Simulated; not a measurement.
**AlN, first-principles data**

AlN:
```
AlN
1.0
    0.00000     2.18876     2.18876
    2.18876     0.00000     2.18876
    2.18876     2.18876     0.00000
Al N
1 1
Direct
  0.00000   0.00000   0.00000
  0.25000   0.25000   0.25000
```

Space group F-43m (No. 216), zinc blende; conventional cell a = b = c = 4.3775 Å, α = β = γ = 90.00°.

Method: the unnamed program at the PBEsol level (PAW). Geometry: relaxed at this level of theory. Other levels are named where they apply.

Cell and energy:

| Quantity | Result |
|---|---|
| Volume per atom | 10.49 Å³ |
| Density | 3.25 g/cm³ |
| Formation energy from the elements (no fitted shifts) | -1.44 eV/atom |

Electronic structure:

| Property | Value |
|---|---|
| Band gap | 3.19 eV (indirect) |
| Valence-band maximum | at Γ |
| Conduction-band minimum | at X (3 equivalent valleys) |
| Smallest direct gap on the standard path | 4.06 eV |
| Electron effective mass | 0.32, 0.32, 0.52 mₑ (principal values) |
| Hole effective mass, band 1 of 3 at the edge | 1.4 along [100], 4.3 along [111] (mₑ) |
| Hole effective mass, band 2 of 3 at the edge | 1.4 along [100], 1.4 along [110], 4.3 along [111] (mₑ) |
| Hole effective mass, band 3 of 3 at the edge | 0.31 along [100], 0.25 along [110], 0.24 along [111] (mₑ) |
| HSE06 gap on the PBEsol cell | 4.55 eV |

Mechanics:

| Quantity | Value |
|---|---|
| Bulk modulus (Birch–Murnaghan fit) | 200 GPa |
| Pressure derivative B′ | 3.9 |
| Elastic constants (relaxed ions, GPa) | C11 = 286, C12 = 157, C44 = 179 |
| Mechanical stability | stable (all eigenvalues of C positive) |
| Hill bulk and shear moduli | 200 and 119 GPa |
| Young's modulus | 298 GPa |
| Poisson's ratio | 0.25 |
| Debye temperature from the elastic constants | 914 K |
| Piezoelectric stress constants (proper, relaxed ions, C/m²) | e14 = e25 = e36 = 0.58 |

Dielectric response:

| Property | Value |
|---|---|
| Electronic dielectric constant ε∞ (DFPT) | 4.65 |
| Born charges (a third of the trace) | Al +2.55, N -2.55 e |

Measured values beside these (the calculation is for a static lattice, so differences also hold thermal and zero-point effects unless the basis says static lattice):

| quantity | measured | PBEsol | basis and source |
|---|---|---|---|
| gap (eV) | 5.34 | 3.19; HSE06 4.55 | temperature not stated; as given in Daiki Deguchi, Kazunori Sato, Hiori Kino et al., Japanese Journal of Applied Physics (2016), arXiv:1512.06930 |

The PBEsol relaxation kept the symmetry of its start. Signs of piezoelectric constants follow the polarity of the cell as given. The references are the lowest solids computed at this level, not always the standard phases (solids in place of the gases).

Potentials: the later of the program's two PAW sets.
